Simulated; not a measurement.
**PH₃+ (doublet): inputs that go wrong at scale of all distances = 1.989**

4 inputs are run for PH₃+ (doublet) as typed; the log has to tell whether the result can be used and what must change.

Computed with an electronic-structure code, Gaussian basis. Level: the settings change from run to run.

22 further runs of the same task are left out: 1 for a known fault of the program, 15 that didn't finish, 6 set aside as unsound or not needed.

## Step 1: The geometry

The geometry derives from a PBE0/def2-TZVP stationary point (not a proven minimum). All distances are scaled together.

4 atoms, charge 1, spin multiplicity 2.

Atoms are counted from 1 here; the program's logs count them from 0.

No contacts short enough for the rule that draws bonds.

Geometry (Å):

```xyz
4
H3P
P     0.0002   -0.0001   -0.0655
H     2.6932    0.0289    0.6776
H    -1.3732    2.3207    0.6647
H    -1.3248   -2.3469    0.6711
```

## Step 2: Try 1

Contents of in.yaml:

```yaml
crystal:
  periodic: [false, false, false]
  atoms:
    - {symbol: P, position_ang: [0.000158, -0.000089, -0.065520]}
    - {symbol: H, position_ang: [2.693210, 0.028852, 0.677603]}
    - {symbol: H, position_ang: [-1.373224, 2.320735, 0.664680]}
    - {symbol: H, position_ang: [-1.324844, -2.346854, 0.671133]}
basis:
  gaussian: {orbitals: "6-31++G**"}
total_charge: 1
magnetization: {spin_polarized: false, initial_magnetization: 1}
hamiltonian: {pseudopotentials: {relativity: none}}
correlation: {active_space: {window: {electrons: 1, orbitals: 2}, states: [{multiplicity: 2, weights: [0.5, 0.5, 1]}], root: 0}}
scf: {lower_state_search: off}
output: {forces: true}
```

The run is started by

```sh
> dft run in.yaml --threads 1 --pin off --events-out ev --progress --plain --max-ram 2393MiB
```

The log of the run:

```text
Functional definition: HF
  name "HF"
  cite "Fock, Z. Phys. 61, 126 (1930) doi:10.1007/BF01340294"
  parent pbe
  exchange = exact_x
  correlation = 0
these checks for a lower state are left out or cut short: stability, starts, cluster_reference, orbital_swaps, neighbouring_geometries, increment
628 factors; integrals over basis functions are off by at most 2.2e-7 eV
mean field evaluation 1: about -9293.1214 eV, gradient 2.0e1 eV
mean field evaluation 2: about -9293.1256 eV, gradient 2.0e1 eV
mean field evaluation 4: about -9295.8079 eV, gradient 2.2e0 eV
mean field evaluation 8: about -9295.8441 eV, gradient 2.8e-1 eV
mean field evaluation 16: about -9295.9829 eV, gradient 3.2e-2 eV
mean field -9295.98290901 eV, -341.6210708626 hartree, gradient 2.8e-6 eV, S^2 0.750000; 0 other end points of the search recorded, 0 dependent functions left out
reference -9295.98290901 eV, -341.6210708626 hartree; 9, 8 occupied and 32, 33 virtual orbitals, 628 factors
Error: 3 states are sought, and the space of determinants holds 2 states of this symmetry and spin
```

It took 0.24 s on 1 thread of Arm Neoverse V1, shared host.

**Diagnosis.** The run stopped with an error. It says: «3 states are sought, and the space of determinants holds 2 states of this symmetry and spin». Cure: ask for fewer states or enlarge the space.

## Step 3: Try 2

Contents of in.yaml:

```yaml
crystal:
  periodic: [false, false, false]
  atoms:
    - {symbol: P, position_ang: [0.000158, -0.000089, -0.065520]}
    - {symbol: H, position_ang: [2.693210, 0.028852, 0.677603]}
    - {symbol: H, position_ang: [-1.373224, 2.320735, 0.664680]}
    - {symbol: H, position_ang: [-1.324844, -2.346854, 0.671133]}
basis:
  gaussian: {orbitals: 6-31G}
total_charge: 1
correlation: {method: sc_nevpt2, electrons: all, active_space: {window: {electrons: 3, orbitals: 3}}}
scf: {lower_state_search: full}
magnetization: {spin_polarized: true, initial_magnetization: 1}
```

The command is unchanged.

The log of the run:

```text
Error: invalid value for `correlation.active_space`: it starts from restricted Hartree–Fock orbitals; set hamiltonian.xc: hf without magnetization.spin_polarized
```

It took 0.03 s on 1 thread of Arm Neoverse V1, shared host.

Diagnosis: The run was refused. An active space is asked on unrestricted orbitals. Cure: drop spin_polarized: true.

(Continued in part 2 of 3.)
